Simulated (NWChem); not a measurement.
# C2H6S (dimethyl sulfide) at B3LYP/6-31G(d) (density fitting with weigend coulomb fitting, spherical functions)

What is the vertical ionisation energy of C2H6S (dimethyl sulfide) at B3LYP/6-31G* (density fitting with weigend coulomb fitting, spherical functions)? 

The calculation is run with NWChem 7.3.0.

**Experimental background.**

From NIST CCCBDB, for the gas: dipole moment 1.5 D.

The runs below are set against these values where they give the same quantity.

**1. The system as given**

The species is C2H6S (9 atoms), meant as a singlet with charge 0. SMILES: `CSC`. The coordinates come from a PBE0-D4/def2-TZVP relaxation.

Bond lengths: C1–S2 1.795 Å, S2–C3 1.795 Å, C1–H4 1.092 Å, C1–H5 1.090 Å, C1–H6 1.092 Å, C3–H7 1.092 Å, C3–H8 1.090 Å, C3–H9 1.092 Å. Some angles: C1–S2–C3 99.4°, S2–C1–H4 111.2°, S2–C1–H5 107.2°, S2–C1–H6 111.2°, S2–C3–H7 111.2°, S2–C3–H8 107.2°, S2–C3–H9 111.2°, H4–C1–H5 108.7°, H4–C1–H6 109.7°, H5–C1–H6 108.7°.

**2. A single-point energy at B3LYP/6-31G(d) (density fitting with weigend coulomb fitting, spherical functions)**

c2h6s.nw

```
start c2h6s
title "C2H6S"
memory stack 880 mb heap 220 mb global 1100 mb
geometry units angstroms noautosym nocenter noautoz
   C    -0.474900    1.046900   -0.732500
   S     0.826500   -0.185400   -0.836000
   C     0.522600   -1.063400    0.700100
   H    -1.461300    0.579200   -0.706700
   H    -0.404700    1.666000   -1.627400
   H    -0.347400    1.684100    0.145100
   H    -0.474300   -1.508800    0.710500
   H     1.262800   -1.861300    0.767400
   H     0.639300   -0.403800    1.562500
end
basis spherical bse
   * library 6-31G*
end
basis "cd basis" spherical
   * library "weigend coulomb fitting"
end
dft
   xc b3lyp
   grid fine
   convergence energy 1e-08
   iterations 100
   mulliken
   noprint "final vectors analysis"
end
task dft
```

Started as:

```console
nwchem c2h6s.nw > c2h6s.out
```

Standard output:

```text
[...]
          Wavefunction type:  closed shell.
          No. of atoms     :     9
          No. of electrons :    34
[...]
          Charge           :     0
          Spin multiplicity:     1
[...]
          AO basis - number of functions:    58
[...]
              XC Information
              --------------
                         B3LYP Method XC Potential
                     Hartree-Fock (Exact) Exchange  0.200
                        Slater Exchange Functional  0.800 local
                    Becke 1988 Exchange Functional  0.720 non-local
              Lee-Yang-Parr Correlation Functional  0.810
                  VWN I RPA Correlation Functional  0.190 local
[...]
 d= 0,ls=0.0,diis     1   -477.9791017436 -5.89D+02  9.65D-03  2.51D-01     1.9
[...]
 d= 0,ls=0.0,diis     8   -478.0089999639 -1.73D-09  2.06D-07  1.02D-10     9.8
         Total DFT energy =     -478.008999963856
      One electron energy =     -877.407696328955
           Coulomb energy =      326.839942267406
    Exchange-Corr. energy =      -38.838319868662
 Nuclear repulsion energy =      111.397073966355
[...]
      Total Density - Mulliken Population Analysis
     ---------------------------------------------
    Atom       Charge   Shell Charges
 -----------   ------   -------------------------------------------------------
    1 C    6     6.58   2.00  0.67  2.10  0.69  1.08  0.04
    2 S   16    15.90   2.00  2.00  5.97  1.35  3.01  0.49  1.02  0.07
    3 C    6     6.58   2.00  0.67  2.10  0.69  1.08  0.04
    4 H    1     0.83   0.52  0.30
    5 H    1     0.82   0.52  0.29
    6 H    1     0.83   0.52  0.30
    7 H    1     0.83   0.52  0.30
    8 H    1     0.82   0.52  0.29
    9 H    1     0.83   0.52  0.30
[...]
```

Wall time 11 s (1 thread of Intel Xeon Platinum 8488C (Sapphire Rapids), shared host); peak memory 0.13 GiB.

**3. The doublet cation**

mymol.nw

```
start mymol
memory total 2200 mb
charge 1

geometry noautosym nocenter noautoz
 C       -0.474900       1.046900      -0.732500
 S        0.826500      -0.185400      -0.836000
 C        0.522600      -1.063400       0.700100
 H       -1.461300       0.579200      -0.706700
 H       -0.404700       1.666000      -1.627400
 H       -0.347400       1.684100       0.145100
 H       -0.474300      -1.508800       0.710500
 H        1.262800      -1.861300       0.767400
 H        0.639300      -0.403800       1.562500
end

basis spherical bse
 * library 6-31G*
end

basis "cd basis" spherical
 * library "weigend coulomb fitting"
end

dft
 xc b3lyp
 mult 2
 grid fine
 convergence energy 1e-08
 iterations 100
 mulliken
 noprint "final vectors analysis"
end

task dft energy
```

Started as:

```console
nwchem mymol.nw > mymol.out
```

Standard output:

```text
[...]
          Wavefunction type:  spin polarized.
          No. of atoms     :     9
          No. of electrons :    33
[...]
          Charge           :     1
          Spin multiplicity:     2
[...]
          AO basis - number of functions:    58
[...]
              XC Information
              --------------
                         B3LYP Method XC Potential
                     Hartree-Fock (Exact) Exchange  0.200
                        Slater Exchange Functional  0.800 local
                    Becke 1988 Exchange Functional  0.720 non-local
              Lee-Yang-Parr Correlation Functional  0.810
                  VWN I RPA Correlation Functional  0.190 local
[...]
 d= 0,ls=0.0,diis     1   -477.6281036796 -5.89D+02  8.46D-03  1.58D-01     2.4
[...]
 d= 0,ls=0.0,diis    10   -477.6933971007 -2.48D-09  8.88D-07  2.05D-09    17.7
[...]
         Total DFT energy =     -477.693397100668
      One electron energy =     -868.075666618783
           Coulomb energy =      317.500745926991
    Exchange-Corr. energy =      -38.515550375230
 Nuclear repulsion energy =      111.397073966355
[...]
      Total Density - Mulliken Population Analysis
     ---------------------------------------------
    Atom       Charge   Shell Charges
 -----------   ------   -------------------------------------------------------
    1 C    6     6.68   2.00  0.68  2.12  0.73  1.12  0.03
    2 S   16    15.33   2.00  2.00  5.97  1.45  2.85  0.41  0.57  0.08
    3 C    6     6.68   2.00  0.68  2.12  0.73  1.12  0.03
    4 H    1     0.72   0.50  0.22
    5 H    1     0.72   0.51  0.21
    6 H    1     0.72   0.50  0.22
    7 H    1     0.72   0.50  0.22
    8 H    1     0.72   0.51  0.21
    9 H    1     0.72   0.50  0.22
[...]
      <S2> =      0.7535 (Exact =     0.7500)
[...]
```

It took 18 s on 1 thread of Intel Xeon Platinum 8488C (Sapphire Rapids), shared host; peak memory 0.12 GiB.

**4. Results**

Level: B3LYP/6-31G* (density fitting with weigend coulomb fitting, spherical functions).

| quantity | value |
| --- | --- |
| singlet C2H6S: total energy | -478.00900 Eh |
| singlet C2H6S: dipole moment | 1.70 D |
| doublet cation: total energy | -477.69340 Eh |
| doublet cation: ⟨S²⟩ | 0.753 |
| vertical ionisation energy (to the doublet cation) | 8.588 eV |

In words: The vertical ionisation energy comes to 8.59 eV (829 kJ/mol). Mulliken charges (singlet C2H6S) run from -0.58 on C1 to +0.18 on H5. At B3LYP/6-31G*: Experiment gives 1.50 D for the dipole moment (NIST CCCBDB), so the computed value is 0.20 D (13 %) too high.
